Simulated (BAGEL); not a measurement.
# HF/6-31G(d) (density fitting with cc-pvqz-jkfit, spherical functions) run of C2H3Cl3 (1,1,1-trichloroethane)

What is the energy change on altering one bond length of C2H3Cl3 (1,1,1-trichloroethane) at HF/6-31G* (density fitting with cc-pvqz-jkfit, spherical functions)? 

The results are computed with BAGEL 1.2.2.

**Measured values to compare with.**

NIST CCCBDB quotes, for the gas: dipole moment 1.78 D.

The results are compared with them further down.

**1. Starting point**

C2H3Cl3: 8 atoms, total charge 0, spin state singlet. SMILES: `CC(Cl)(Cl)Cl`. The coordinates come from a PBE0-D4/def2-TZVP relaxation.

Bond lengths: C1–C2 1.507 Å, C2–Cl3 1.775 Å, C2–Cl4 1.775 Å, C2–Cl5 1.775 Å, C1–H6 1.090 Å, C1–H7 1.090 Å, C1–H8 1.090 Å. Some angles: C1–C2–Cl3 110.1°, C1–C2–Cl4 110.1°, C1–C2–Cl5 110.1°, Cl3–C2–Cl4 108.9°, Cl3–C2–Cl5 108.9°, Cl4–C2–Cl5 108.9°, C2–C1–H6 109.4°, C2–C1–H7 109.4°, C2–C1–H8 109.4°, H6–C1–H7 109.6°.

**2. A single-point energy at HF/6-31G(d) (density fitting with cc-pvqz-jkfit, spherical functions)**

hf.json

```json
{ "bagel" : [

{
  "title" : "molecule",
  "basis" : "6-31gs.json",
  "df_basis" : "cc-pvqz-jkfit",
  "angstrom" : "true",
  "geometry" : [
    { "atom" : "C", "xyz" : [   -0.203470,   -0.405280,    0.714870 ] },
    { "atom" : "C", "xyz" : [    0.158810,    0.316350,   -0.557950 ] },
    { "atom" : "Cl", "xyz" : [   -0.233190,    2.041620,   -0.412700 ] },
    { "atom" : "Cl", "xyz" : [   -0.747530,   -0.365410,   -1.923650 ] },
    { "atom" : "Cl", "xyz" : [    1.896280,    0.147470,   -0.880430 ] },
    { "atom" : "H", "xyz" : [   -1.271490,   -0.294370,    0.901640 ] },
    { "atom" : "H", "xyz" : [    0.041740,   -1.462340,    0.613230 ] },
    { "atom" : "H", "xyz" : [    0.358840,    0.021950,    1.545010 ] }
  ]
},
{
  "title" : "hf"
},
{
  "title" : "print",
  "file" : "orbitals.molden",
  "orbitals" : "true"
}

]}
```

The basis set 6-31G* is read from a file made from the Basis Set Exchange's data (not shown).

Command:

```bash
BAGEL_NUM_THREADS=1 BAGEL hf.json > hf.out
```

Output:

```text
* using 1 threads per process

  ===============================================================
  ===============================================================

  *** Geometry ***

  { "atom" : "C", "xyz" : [     -0.384503,     -0.765868,      1.350909 ] },
  { "atom" : "C", "xyz" : [      0.300107,      0.597815,     -1.054373 ] },
  { "atom" : "Cl", "xyz" : [     -0.440665,      3.858103,     -0.779890 ] },
  { "atom" : "Cl", "xyz" : [     -1.412627,     -0.690525,     -3.635172 ] },
  { "atom" : "Cl", "xyz" : [      3.583450,      0.278678,     -1.663772 ] },
  { "atom" : "H", "xyz" : [     -2.402768,     -0.556279,      1.703853 ] },
  { "atom" : "H", "xyz" : [      0.078877,     -2.763422,      1.158837 ] },
  { "atom" : "H", "xyz" : [      0.678109,      0.041479,      2.919646 ] },

  Number of auxiliary basis functions:      809

  Since a DF basis is specified, we compute 2- and 3-index integrals:
    o Being stored without compression. Storage requirement is 0.050 GB

  Number of basis functions:       88
  Number of electrons      :       66

    * METHOD: MOLECULE                             0.87

  *** RHF ***

  === Nuclear Repulsion ===
   363.0576203550

      * DIIS with orbital gradients will be used.

  === RHF iteration (6-31gs.json) ===
      0      -1455.77453666          0.01305644           0.27
      1      -1455.86017709          0.00875918           0.27
      2      -1455.90132440          0.00154483           0.26
      3      -1455.90373998          0.00040176           0.27
      4      -1455.90391298          0.00009276           0.27
      5      -1455.90392780          0.00002615           0.26
      6      -1455.90392898          0.00000808           0.27
      7      -1455.90392908          0.00000273           0.25
      8      -1455.90392909          0.00000082           0.27
      9      -1455.90392909          0.00000038           0.27
     10      -1455.90392909          0.00000010           0.26
     11      -1455.90392909          0.00000004           0.27
     12      -1455.90392910          0.00000001           0.25
     13      -1455.90392909          0.00000000           0.27
    * SCF iteration converged.

    * Permanent dipole moment:
           (    0.195269,     0.388952,    -0.686159) a.u.

    * METHOD: HF                                   4.13

    * METHOD: PRINT                                0.02

  ===============================================================
```

It took 5.4 s on 1 thread of Arm Neoverse V1, shared host; peak memory 0.2 GiB.

**3. The distorted shape**

input.json

```json
{ "bagel" : [

{
  "title" : "molecule",
  "basis" : "6-31gs.json",
  "df_basis" : "cc-pvqz-jkfit",
  "angstrom" : true,
  "geometry" : [
    { "atom" : "C", "xyz" : [   -0.464116,   -0.379946,    0.763247 ] },
    { "atom" : "C", "xyz" : [   -0.101836,    0.341684,   -0.509573 ] },
    { "atom" : "Cl", "xyz" : [   -0.493836,    2.066954,   -0.364323 ] },
    { "atom" : "Cl", "xyz" : [   -1.008176,   -0.340076,   -1.875273 ] },
    { "atom" : "Cl", "xyz" : [    1.896280,    0.147470,   -0.880430 ] },
    { "atom" : "H", "xyz" : [   -1.532136,   -0.269036,    0.950017 ] },
    { "atom" : "H", "xyz" : [   -0.218906,   -1.437006,    0.661607 ] },
    { "atom" : "H", "xyz" : [    0.098194,    0.047284,    1.593387 ] }
  ]
},
{ "title" : "hf" },
{ "title" : "print", "file" : "orbitals.molden", "orbitals" : true }

]}
```

The basis set 6-31G* is read from a file made from the Basis Set Exchange's data (not shown).

Command:

```bash
BAGEL_NUM_THREADS=1 BAGEL input.json > input.out
```

Output:

```text
* using 1 threads per process

  ===============================================================
  ===============================================================

  *** Geometry ***

  { "atom" : "C", "xyz" : [     -0.877052,     -0.717994,      1.442328 ] },
  { "atom" : "C", "xyz" : [     -0.192442,      0.645689,     -0.962953 ] },
  { "atom" : "Cl", "xyz" : [     -0.933215,      3.905977,     -0.688471 ] },
  { "atom" : "Cl", "xyz" : [     -1.905177,     -0.642651,     -3.543752 ] },
  { "atom" : "Cl", "xyz" : [      3.583450,      0.278678,     -1.663772 ] },
  { "atom" : "H", "xyz" : [     -2.895317,     -0.508404,      1.795272 ] },
  { "atom" : "H", "xyz" : [     -0.413672,     -2.715548,      1.250256 ] },
  { "atom" : "H", "xyz" : [      0.185560,      0.089354,      3.011065 ] },

  Number of auxiliary basis functions:      809

  Since a DF basis is specified, we compute 2- and 3-index integrals:
    o Being stored without compression. Storage requirement is 0.050 GB

  Number of basis functions:       88
  Number of electrons      :       66

    * METHOD: MOLECULE                             0.85

  *** RHF ***

  === Nuclear Repulsion ===
   349.4695852010

      * DIIS with orbital gradients will be used.

  === RHF iteration (6-31gs.json) ===
      0      -1455.73406002          0.01379877           0.27
      1      -1455.82053128          0.01049894           0.24
      2      -1455.88159276          0.00153671           0.25
      3      -1455.88435788          0.00042387           0.26
      4      -1455.88458308          0.00011018           0.25
      5      -1455.88460625          0.00003188           0.26
      6      -1455.88460825          0.00000958           0.25
      7      -1455.88460843          0.00000369           0.26
      8      -1455.88460846          0.00000102           0.25
      9      -1455.88460846          0.00000044           0.25
     10      -1455.88460846          0.00000014           0.26
     11      -1455.88460846          0.00000005           0.24
     12      -1455.88460846          0.00000002           0.26
     13      -1455.88460846          0.00000001           0.25
    * SCF iteration converged.

    * Permanent dipole moment:
           (    0.639470,     0.328564,    -0.741175) a.u.

    * METHOD: HF                                   3.93

    * METHOD: PRINT                                0.02

  ===============================================================
```

It took 5.1 s on 1 thread of Arm Neoverse V1, shared host; peak memory 0.2 GiB.

**4. Outcome**

At HF/6-31G* (density fitting with cc-pvqz-jkfit, spherical functions):

| quantity | value |
| --- | --- |
| first shape: total energy | -1455.90393 Eh |
| first shape: dipole moment | 2.07 D |
| first shape: HOMO energy | -12.12 eV |
| first shape: LUMO energy | 3.48 eV |
| first shape: HOMO–LUMO gap | 15.61 eV |
| distorted shape: total energy | -1455.88461 Eh |
| distorted shape: dipole moment | 2.62 D |
| distorted shape: HOMO energy | -12.20 eV |
| distorted shape: LUMO energy | 1.84 eV |
| distorted shape: HOMO–LUMO gap | 14.04 eV |
| energy change with the C2–Cl5 bond stretched from 1.775 to 2.041 Å | 0.526 eV |

With the C2–Cl5 bond stretched from 1.775 to 2.041 Å the energy rises by 0.53 eV (50.7 kJ/mol). The first shape isn't relaxed at this level, so the change isn't measured from a minimum. The measured dipole moment is 1.78 D (NIST CCCBDB); the computed value is 0.29 D (16 %) too high.
